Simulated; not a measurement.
# C₄H₄N₂: a spread of methods and bases

Aim: run C₄H₄N₂ under a spread of inputs, and see what each costs and gives.

Method: the settings change from run to run; program: unnamed code, Gaussian basis.

## (1) The molecule

The structure was relaxed beforehand with PBE0-D4 in a triple-zeta def2 set.

SMILES `CC1=C=NC=N1`, 10 atoms, charge 0, spin multiplicity 1.

Atoms are counted from 1 here; the program's logs count them from 0.

Bond lengths: C1–C2 1.471 Å, C1–H7 1.089 Å, C1–H8 1.092 Å, C1–H9 1.092 Å, C2–C3 1.332 Å, C2–N6 1.386 Å, C3–N4 1.276 Å, N4–C5 1.362 Å, C5–N6 1.353 Å, C5–H10 1.080 Å. Angles: C2–C1–H7 110.4°, C2–C1–H8 110.6°, C2–C1–H9 110.5°, H7–C1–H8 108.6°, H7–C1–H9 108.6°, H8–C1–H9 108.1°, C1–C2–C3 141.4°, C1–C2–N6 128.4°, C3–C2–N6 90.1°, C2–C3–N4 135.0°, C3–N4–C5 89.7°, N4–C5–N6 114.9°, N4–C5–H10 122.7°, N6–C5–H10 122.4°, C2–N6–C5 110.4°.

## (2) HSE06/STO-3G

This run has D3(BJ) dispersion, high accuracy.

Contents of in.yaml:

```yaml
crystal:
  periodic: [false, false, false]
  atoms:
    - {symbol: C, position_ang: [-0.988102, -0.962342, 1.006535]}
    - {symbol: C, position_ang: [-0.054812, -0.251422, 0.119944]}
    - {symbol: C, position_ang: [1.041899, -0.447195, -0.610359]}
    - {symbol: N, position_ang: [1.770776, 0.287081, -1.356996]}
    - {symbol: C, position_ang: [0.959036, 1.348134, -1.092682]}
    - {symbol: N, position_ang: [-0.077159, 1.079637, -0.265700]}
    - {symbol: H, position_ang: [-0.693868, -2.006018, 1.110017]}
    - {symbol: H, position_ang: [-2.002598, -0.924856, 0.604413]}
    - {symbol: H, position_ang: [-0.999739, -0.503950, 1.997512]}
    - {symbol: H, position_ang: [1.127668, 2.329730, -1.509683]}
basis:
  gaussian: {orbitals: STO-3G}
hamiltonian: {xc: {name: HSE06}, dispersion: d3bj}
accuracy: high
output: {forces: true}
```

Launch:

```bash
> dft run in.yaml --threads 4 --pin off --events-out ev --progress --plain --max-ram 10444MiB
```

The program printed, cut to the lines that bear on the results:

```text
Functional definition: HSE06
  name "HSE06"
  cite "Heyd, Scuseria & Ernzerhof, J. Chem. Phys. 118, 8207 (2003) doi:10.1063/1.1564060"
  cite "Krukau, Vydrov, Izmaylov & Scuseria, J. Chem. Phys. 125, 224106 (2006) doi:10.1063/1.2404663"
  cite "Heyd & Scuseria, J. Chem. Phys. 120, 7274 (2004) doi:10.1063/1.1668634"
  cite "Ernzerhof & Perdew, J. Chem. Phys. 109, 3313 (1998) doi:10.1063/1.476928"
  cite "Perdew, Burke & Ernzerhof, Phys. Rev. Lett. 77, 3865 (1996) doi:10.1103/PhysRevLett.77.3865"
  parent pbe
[...]
  # The whole range is PBE's own exchange, as in plane waves. The composition of these papers is wPBEh.
[...]
738 factors; integrals over basis functions are off by at most 2.1e-9 eV
79 factors; integrals over basis functions are off by at most 4.0e-10 eV
[...]
mean field -7089.15647628 eV, -260.5216953005 hartree, gradient 7.0e-8 eV, S^2 0.000000; 0 other end points of the search recorded, 0 dependent functions left out
[...]
reference -7089.15647857 eV, -260.5216953845 hartree; 21, 21 occupied and 13, 13 virtual orbitals, 738 factors
Total energy: -7089.28269935 eV, -260.5263339126 hartree
Atom 0 at    -0.988102    -0.962342     1.006535 Å, force    -0.575870    -0.390746     0.532197 eV/Å
Atom 1 at    -0.054812    -0.251422     0.119944 Å, force    -0.469403    -0.902035     0.608795 eV/Å
Atom 2 at     1.041899    -0.447195    -0.610359 Å, force    -0.471161    -4.628417     1.736257 eV/Å
Atom 3 at     1.770776     0.287081    -1.356996 Å, force     3.771545     0.767251    -2.946386 eV/Å
Atom 4 at     0.959036     1.348134    -1.092682 Å, force     0.898500     2.611144    -1.434999 eV/Å
Atom 5 at    -0.077159     1.079637    -0.265700 Å, force    -2.916487     2.143588     1.454691 eV/Å
Atom 6 at    -0.693868    -2.006018     1.110017 Å, force     0.117128    -0.338859     0.018225 eV/Å
Atom 7 at    -2.002598    -0.924856     0.604413 Å, force    -0.341989    -0.010998    -0.104247 eV/Å
Atom 8 at    -0.999739    -0.503950     1.997512 Å, force    -0.025660     0.121650     0.335696 eV/Å
Atom 9 at     1.127668     2.329730    -1.509683 Å, force     0.013397     0.627423    -0.200231 eV/Å
Dipole moment:    -0.203656    -0.287433     0.233481 e Å
```

It took 1.1 s on 4 threads of AMD EPYC 7B13, shared host.

Largest force 4.966 eV/Å, dipole 2.03 D.

## (3) CAM-B3LYP/aug-pcseg-2

Set apart from the defaults: the search for lower states set to full.

Edit in.yaml of step 2 so:

```diff
@@ -14,5 +14,5 @@
 basis:
-  gaussian: {orbitals: STO-3G}
-hamiltonian: {xc: {name: HSE06}, dispersion: d3bj}
-accuracy: high
+  gaussian: {orbitals: aug-pcseg-2}
+hamiltonian: {xc: {name: CAM-B3LYP}}
+scf: {lower_state_search: full}
 output: {forces: true}
```

Same command.

The program printed, cut to the lines that bear on the results:

```text
Functional definition: CAM-B3LYP
  name "CAM-B3LYP"
  cite "Yanai, Tew & Handy, Chem. Phys. Lett. 393, 51 (2004) doi:10.1016/j.cplett.2004.06.011"
  cite "Iikura, Tsuneda, Yanai & Hirao, J. Chem. Phys. 115, 3540 (2001) doi:10.1063/1.1383587"
  cite "Becke, Phys. Rev. A 38, 3098 (1988) doi:10.1103/PhysRevA.38.3098"
  cite "Lee, Yang & Parr, Phys. Rev. B 37, 785 (1988) doi:10.1103/PhysRevB.37.785"
  cite "Vosko, Wilk & Nusair, Can. J. Phys. 58, 1200 (1980) doi:10.1139/p80-159"
[...]
  # Exact exchange under (alpha + beta erf(omega r))/r, Becke's under what is left of 1/r.
[...]
1416 factors; their error is unknown
708 factors; integrals over basis functions are off by at most 4.1e-5 eV
[...]
mean field -7187.55547759 eV, -264.1377919013 hartree, gradient 8.9e-5 eV, S^2 0.000000; 0 other end points of the search recorded, 0 dependent functions left out
[...]
Atom 0 at    -0.988102    -0.962342     1.006535 Å, force    -0.133441    -0.087368     0.122119 eV/Å
Atom 1 at    -0.054812    -0.251422     0.119944 Å, force     0.356568     0.029715    -0.266875 eV/Å
Atom 2 at     1.041899    -0.447195    -0.610359 Å, force     0.078214    -0.020066    -0.050850 eV/Å
Atom 3 at     1.770776     0.287081    -1.356996 Å, force    -0.349303    -0.203428     0.314157 eV/Å
Atom 4 at     0.959036     1.348134    -1.092682 Å, force    -0.124858     0.257202     0.012041 eV/Å
Atom 5 at    -0.077159     1.079637    -0.265700 Å, force     0.117754     0.102247    -0.113573 eV/Å
Atom 6 at    -0.693868    -2.006018     1.110017 Å, force    -0.037641     0.087653     0.000740 eV/Å
Atom 7 at    -2.002598    -0.924856     0.604413 Å, force     0.102670    -0.005910     0.041211 eV/Å
Atom 8 at    -0.999739    -0.503950     1.997512 Å, force     0.001207    -0.048583    -0.099349 eV/Å
Atom 9 at     1.127668     2.329730    -1.509683 Å, force    -0.011169    -0.111461     0.040380 eV/Å
Dipole moment:    -0.194136    -0.356597     0.247488 e Å
```

Wall time 11 s (4 threads of AMD EPYC 7B13, shared host); peak memory 1.7 GiB.

Largest force 0.512 eV/Å, dipole 2.28 D.

## (4) r2SCAN/def2-TZVP

Set apart from the defaults: coordinates scaled by 0.92, D3(BJ) with three-body dispersion.

Contents of in.yaml:

```yaml
crystal:
  periodic: [false, false, false]
  atoms:
    - {symbol: C, position_ang: [-0.909053, -0.885355, 0.926012]}
    - {symbol: C, position_ang: [-0.050427, -0.231308, 0.110349]}
    - {symbol: C, position_ang: [0.958547, -0.411419, -0.561531]}
    - {symbol: N, position_ang: [1.629114, 0.264114, -1.248436]}
    - {symbol: C, position_ang: [0.882313, 1.240283, -1.005268]}
    - {symbol: N, position_ang: [-0.070986, 0.993266, -0.244444]}
    - {symbol: H, position_ang: [-0.638359, -1.845536, 1.021215]}
    - {symbol: H, position_ang: [-1.842390, -0.850868, 0.556060]}
    - {symbol: H, position_ang: [-0.919760, -0.463634, 1.837711]}
    - {symbol: H, position_ang: [1.037455, 2.143352, -1.388908]}
basis:
  gaussian: {orbitals: def2-TZVP}
hamiltonian: {xc: {name: r2SCAN}, dispersion: d3bjatm}
```

Same command.

The program printed:

```text
Functional definition: r2SCAN
  name "r2SCAN"
  cite "Furness, Kaplan, Ning, Perdew & Sun, J. Phys. Chem. Lett. 11, 8208 (2020) doi:10.1021/acs.jpclett.0c02405"
  cite "Furness, Kaplan, Ning, Perdew & Sun, J. Phys. Chem. Lett. 11, 9248 (2020) doi:10.1021/acs.jpclett.0c03077"
  parent r2scan
  parameter k0 = 0.174
  parameter k1 = 0.065
  parameter a1 = 4.9479
  exchange = r2scan_x(k0 = k0, k1 = k1, a1 = a1)
  correlation = r2scan_c
1206 factors; their error is unknown
mean field evaluation 1: about -7169.6633 eV, gradient 8.3e1 eV
mean field evaluation 2: about -7145.7499 eV, gradient 1.3e2 eV
mean field evaluation 4: about -7184.0444 eV, gradient 9.2e0 eV
mean field evaluation 8: about -7184.2304 eV, gradient 1.5e-1 eV
mean field evaluation 16: about -7184.2027 eV, gradient 8.5e-4 eV
mean field -7184.20272312 eV, -264.0145804471 hartree, gradient 3.9e-5 eV, S^2 0.000000; 0 other end points of the search recorded, 0 dependent functions left out
reference -7184.20273344 eV, -264.0145808263 hartree; 21, 21 occupied and 189, 189 virtual orbitals, 1206 factors
Total energy: -7184.25641853 eV, -264.0165537171 hartree
```

Wall time 2.6 s (4 threads of AMD EPYC 7B13, shared host).

## (5) PBE0-DH/aug-pcseg-2

Options: charge +1, multiplicity 2, high accuracy.

Contents of in.yaml:

```yaml
crystal:
  periodic: [false, false, false]
  atoms:
    - {symbol: C, position_ang: [-0.988102, -0.962342, 1.006535]}
    - {symbol: C, position_ang: [-0.054812, -0.251422, 0.119944]}
    - {symbol: C, position_ang: [1.041899, -0.447195, -0.610359]}
    - {symbol: N, position_ang: [1.770776, 0.287081, -1.356996]}
    - {symbol: C, position_ang: [0.959036, 1.348134, -1.092682]}
    - {symbol: N, position_ang: [-0.077159, 1.079637, -0.265700]}
    - {symbol: H, position_ang: [-0.693868, -2.006018, 1.110017]}
    - {symbol: H, position_ang: [-2.002598, -0.924856, 0.604413]}
    - {symbol: H, position_ang: [-0.999739, -0.503950, 1.997512]}
    - {symbol: H, position_ang: [1.127668, 2.329730, -1.509683]}
basis:
  gaussian: {orbitals: aug-pcseg-2}
total_charge: 1
magnetization: {spin_polarized: true, initial_magnetization: 1}
hamiltonian: {xc: {name: PBE0-DH}}
accuracy: high
output: {forces: true}
```

Same command.

The program printed, cut to the lines that bear on the results:

```text
Functional definition: PBE0-DH
  name "PBE0-DH"
  cite "Brémond & Adamo, J. Chem. Phys. 135, 024106 (2011) doi:10.1063/1.3604569"
  cite "Perdew, Burke & Ernzerhof, Phys. Rev. Lett. 77, 3865 (1996) doi:10.1103/PhysRevLett.77.3865"
[...]
5467 factors; integrals over basis functions are off by at most 3.3e-9 eV
[...]
mean field -7169.22544568 eV, -263.4641756533 hartree, gradient 9.3e-8 eV, S^2 0.785862; 6 other end points of the search recorded, 0 dependent functions left out
6 core orbitals not correlated: weight in the atoms' cores, before any rotation towards them, 1.000 or more for the frozen orbitals, at most 0.000 for the correlated occupied ones
reference -7169.22544953 eV, -263.4641757945 hartree; 15, 14 occupied and 347, 348 virtual orbitals, 5467 factors
second order -33.75820877 eV of doubles, -0.00000000 eV of singles
[...]
Total energy: -7173.44522562 eV, -263.6192497058 hartree
Atom 0 at    -0.988102    -0.962342     1.006535 Å, force     0.448796    -0.317622    -0.227559 eV/Å
Atom 1 at    -0.054812    -0.251422     0.119944 Å, force    -3.318133     1.866528     1.825154 eV/Å
Atom 2 at     1.041899    -0.447195    -0.610359 Å, force     3.698502     1.475348    -3.108324 eV/Å
Atom 3 at     1.770776     0.287081    -1.356996 Å, force    -0.220285    -2.135455     0.803437 eV/Å
Atom 4 at     0.959036     1.348134    -1.092682 Å, force     0.311073     0.399877    -0.343528 eV/Å
Atom 5 at    -0.077159     1.079637    -0.265700 Å, force    -1.026169    -1.756993     1.269288 eV/Å
Atom 6 at    -0.693868    -2.006018     1.110017 Å, force    -0.008966     0.150703    -0.038975 eV/Å
Atom 7 at    -2.002598    -0.924856     0.604413 Å, force     0.100889     0.176814    -0.044491 eV/Å
Atom 8 at    -0.999739    -0.503950     1.997512 Å, force     0.027880     0.146120    -0.145603 eV/Å
Atom 9 at     1.127668     2.329730    -1.509683 Å, force    -0.013587    -0.005319     0.010603 eV/Å
Dipole moment:    -0.124645    -0.233319     0.160270 e Å
```

Run time: 3.8 min. Hardware: 4 threads of AMD EPYC 7B13, shared host; peak memory 4.8 GiB.

Largest force 5.051 eV/Å, ⟨S²⟩ 0.786.

## (6) LC-wPBE/aug-pcseg-2

This run has high accuracy.

Edit in.yaml of step 5 so:

```diff
@@ -15,6 +15,3 @@
   gaussian: {orbitals: aug-pcseg-2}
-total_charge: 1
-magnetization: {spin_polarized: true, initial_magnetization: 1}
-hamiltonian: {xc: {name: PBE0-DH}}
+hamiltonian: {xc: {name: LC-wPBE}}
 accuracy: high
-output: {forces: true}
```

The command is unchanged.

The program printed, cut to the lines that bear on the results:

```text
Functional definition: LC-wPBE
  name "LC-wPBE"
  cite "Vydrov & Scuseria, J. Chem. Phys. 125, 234109 (2006) doi:10.1063/1.2409292"
  cite "Heyd & Scuseria, J. Chem. Phys. 120, 7274 (2004) doi:10.1063/1.1668634"
  cite "Ernzerhof & Perdew, J. Chem. Phys. 109, 3313 (1998) doi:10.1063/1.476928"
  cite "Perdew, Burke & Ernzerhof, Phys. Rev. Lett. 77, 3865 (1996) doi:10.1103/PhysRevLett.77.3865"
  parent pbe
[...]
5467 factors; integrals over basis functions are off by at most 3.3e-9 eV
1194 factors; integrals over basis functions are off by at most 1.8e-9 eV
[...]
mean field -7186.14473087 eV, -264.0859479157 hartree, gradient 8.3e-8 eV, S^2 0.000000; 0 other end points of the search recorded, 0 dependent functions left out
reference -7186.14473087 eV, -264.0859479157 hartree; 21, 21 occupied and 347, 347 virtual orbitals, 5467 factors
Total energy: -7186.14473087 eV, -264.0859479157 hartree
```

Run time: 31 s. Hardware: 4 threads of AMD EPYC 7B13, shared host; peak memory 3.9 GiB.

[end of part 1 of 2]
